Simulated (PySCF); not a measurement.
# CCl2 (dichloromethylene) at SVWN5/STO-6G

Aim: the vertical singlet–triplet gap of CCl2 (dichloromethylene) at SVWN5/STO-6G, from 2 runs. Input form: a Python script.

Program for the calculation: PySCF 2.14.0.

27 further runs of the same task are left out: 11 that didn't finish, 16 set aside as unsound or not needed.

### 1 The structure to begin with

The species is CCl2 (3 atoms), meant as a singlet with charge 0. SMILES: `Cl[C]Cl`. Geometry: relaxed at PBE0-D4/def2-TZVP.

Bond lengths: Cl1–C2 1.708 Å, C2–Cl3 1.708 Å. Angles: Cl1–C2–Cl3 109.5°.

### 2 A single-point energy at SVWN5/STO-6G

start.xyz reads:

```xyz
3
CCl2
Cl     1.236700    -0.329300     0.644300
C     -0.231600    -0.585100    -0.189800
Cl    -1.005100     0.914500    -0.454500
```

job.py reads:

```python
from pyscf import gto, dft

molecule = gto.M(
    atom='start.xyz',
    verbose=3,
    spin=0,
    basis='sto-6g',
    charge=0,
    max_memory=1860,
)

ks = dft.RKS(molecule)
ks.xc = 'svwn'
ks.grids.level = 5
ks.conv_tol = 1e-10
ks.kernel()
if not ks.converged:
    ks = ks.newton().run(ks.mo_coeff, ks.mo_occ)

e_final = ks.e_tot
print(f'total energy: {e_final:.8f} hartree')
```

Command:

```bash
$ OMP_NUM_THREADS=1 python job.py
```

Log:

```text
converged SCF energy = -951.661914237
total energy: -951.66191424 hartree
```

Run time: 2.5 s. Hardware: 1 thread of AMD EPYC 7R43 (Zen 3), shared host; peak memory 0.14 GiB.

### 3 The triplet, same level

input.py reads:

```python
from pyscf import gto, dft

mol = gto.M(
    atom=[
    ('Cl', (1.236700, -0.329300, 0.644300)),
    ('C', (-0.231600, -0.585100, -0.189800)),
    ('Cl', (-1.005100, 0.914500, -0.454500)),
],
    basis='sto-6g',
    verbose=4,
    charge=0,
    max_memory=1860,
    spin=2,
)

mf = dft.UKS(mol)
mf.xc = 'svwn'
mf.conv_tol = 1e-10
mf.grids.level = 5
mf.kernel()
if not mf.converged:
    mf = mf.newton().run(mf.mo_coeff, mf.mo_occ)

etot = mf.e_tot
print('E(%s) = %.9f' % ('SVWN5', etot))
```

Command:

```bash
$ OMP_NUM_THREADS=1 python input.py
```

Log:

```text
PySCF version 2.14.0

[INPUT] num. atoms = 3
[INPUT] num. electrons = 40
[INPUT] charge = 0
[INPUT] spin (= nelec alpha-beta = 2S) = 2
[INPUT] symmetry False subgroup None
[INPUT] Mole.unit = angstrom
[INPUT] Symbol           X                Y                Z      unit          X                Y                Z       unit  Magmom
[INPUT]  1 Cl     1.236700000000  -0.329300000000   0.644300000000 AA    2.337024298250  -0.622286812819   1.217550542057 Bohr   0.0
[INPUT]  2 C     -0.231600000000  -0.585100000000  -0.189800000000 AA   -0.437660570449  -1.105678755483  -0.358670018442 Bohr   0.0
[INPUT]  3 Cl    -1.005100000000   0.914500000000  -0.454500000000 AA   -1.899363727800   1.728154540915  -0.858880523615 Bohr   0.0

nuclear repulsion = 118.034069087708
number of shells = 13
number of NR pGTOs = 138
number of NR cGTOs = 23
basis = sto-6g
ecp = {}

******** <class 'pyscf.dft.uks.UKS'> ********
method = UKS
initial guess = minao
damping factor = 0
level_shift factor = 0
DIIS = <class 'pyscf.scf.diis.CDIIS'>
diis_start_cycle = 1
diis_space = 8
diis_damp = 0
SCF conv_tol = 1e-10
SCF conv_tol_grad = None
SCF max_cycles = 50
direct_scf = True
direct_scf_tol = 1e-13
number electrons alpha = 21  beta = 19
XC library pyscf.dft.libxc version 7.0.0
    S. Lehtola, C. Steigemann, M. J.T. Oliveira, and M. A.L. Marques.,  SoftwareX 7, 1–5 (2018)
XC functionals = svwn
    P. A. M. Dirac.,  Math. Proc. Cambridge Philos. Soc. 26, 376 (1930)
    F. Bloch.,  Z. Phys. 57, 545 (1929)
    S. H. Vosko, L. Wilk, and M. Nusair.,  Can. J. Phys. 58, 1200 (1980)
radial grids:
    Treutler-Ahlrichs [JCP 102, 346 (1995); DOI:10.1063/1.469408] (M4) radial grids

becke partition: Becke, JCP 88, 2547 (1988); DOI:10.1063/1.454033
pruning grids: <function nwchem_prune>
grids dens level: 5
symmetrized grids: False
atomic radii adjust function: <function treutler_atomic_radii_adjust>
small_rho_cutoff = 0
Set gradient conv threshold to 1e-05
tot grids = 129080
init E= -951.564913930551
[... the frontier-level lines of each cycle are left out ...]


cycle= 1 E= -951.601538695593  delta_E= -0.0366  |g|= 0.169  |ddm|= 2.01


cycle= 2 E= -951.527607482879  delta_E= 0.0739  |g|= 0.365  |ddm|= 0.821


cycle= 3 E= -951.625943927931  delta_E= -0.0983  |g|= 0.0173  |ddm|= 0.585


cycle= 4 E= -951.626259042285  delta_E= -0.000315  |g|= 0.00219  |ddm|= 0.0497


cycle= 5 E= -951.626265817252  delta_E= -6.77e-06  |g|= 0.000262  |ddm|= 0.0068


cycle= 6 E= -951.626265893832  delta_E= -7.66e-08  |g|= 1.15e-05  |ddm|= 0.000745


cycle= 7 E= -951.626265893973  delta_E= -1.41e-10  |g|= 4.21e-06  |ddm|= 3.98e-05


cycle= 8 E= -951.626265893988  delta_E= -1.57e-11  |g|= 1.7e-06  |ddm|= 1.49e-05


Extra cycle  E= -951.626265893986  delta_E= 2.73e-12  |g|= 2.42e-06  |ddm|= 1.07e-05
converged SCF energy = -951.626265893986  <S^2> = 2.004046  2S+1 = 3.0026962
E(SVWN5) = -951.626265894
```

Run time: 3.3 s. Hardware: 1 thread of AMD EPYC 7R43 (Zen 3), shared host; peak memory 0.14 GiB.

### 4 What came out

Level: SVWN5/STO-6G.

```
                                        quantity          value
                           singlet: total energy  -951.66191 Eh
                          singlet: dipole moment         0.65 D
                            singlet: HOMO energy       -3.82 eV
                            singlet: LUMO energy       -2.32 eV
                          singlet: HOMO–LUMO gap        1.50 eV
                           triplet: total energy  -951.62627 Eh
                          triplet: dipole moment         0.44 D
     triplet: HOMO energy (highest over α and β)       -2.91 eV
                                   triplet: ⟨S²⟩          2.004
vertical energy of the triplet above the singlet       0.970 eV
```

In words: At this shape the triplet lies 0.97 eV (22.4 kcal/mol) above the singlet. In a minimal basis such a difference can be off by several eV, whatever the method.
